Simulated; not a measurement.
According to r²SCAN (plane waves, PAW), CrO₂ in the rutile structure (P4_2/mnm) relaxes to a = 4.404 Å, c = 2.912 Å. Cr has 6 nearest neighbours from 1.89 Å (octahedral); O has 3 nearest neighbours from 1.89 Å (trigonal planar). Its formation energy from the elements is -2.16 eV/atom, with no fitted shifts.

Electronic character: metallic (no gap). The magnetic state found is ferromagnetic. The net moment is 0.67 μB per atom.

The bulk modulus is 251 GPa. Bader charges are Cr +2.08, O -1.04 e.

Measured, for comparison: gap (eV) 0.00 [metal; temperature not stated; as given in Steven P. Lewis, Philip B. Allen, Taizo Sasaki, Physical review. B, Condensed matter (1997), arXiv:mtrl-th/9608006] against 0.00; a (Å) 4.419 [room temperature; as given in Zenji Hiroi, Progress in Solid State Chemistry (2015), arXiv:1503.02262] against 4.404; c (Å) 2.915 [room temperature; as given in Zenji Hiroi, Progress in Solid State Chemistry (2015), arXiv:1503.02262] against 2.912. The calculation is for a static lattice.

The r²SCAN relaxation kept the symmetry of its start. Spin order of the final state: ferromagnetic, chosen from 5 collinear starts compared on coarse meshes (ties went to the first, and starts can fall back to one state), not a proven ground state. Textbook magnetic order: ferromagnetic. Other orbital occupations within this spin state were not tried. No Hubbard U is applied. For itinerant 3d metals, meta-GGAs of the SCAN family and hybrids are commonly reported to give too large moments. The compound may be a true metal, but semilocal functionals without U, or a wrong spin order, can also close a gap. The references are the lowest solids computed at this level, not always the standard phases (solids in place of the gases).

Potentials: the later of the program's two PAW sets.
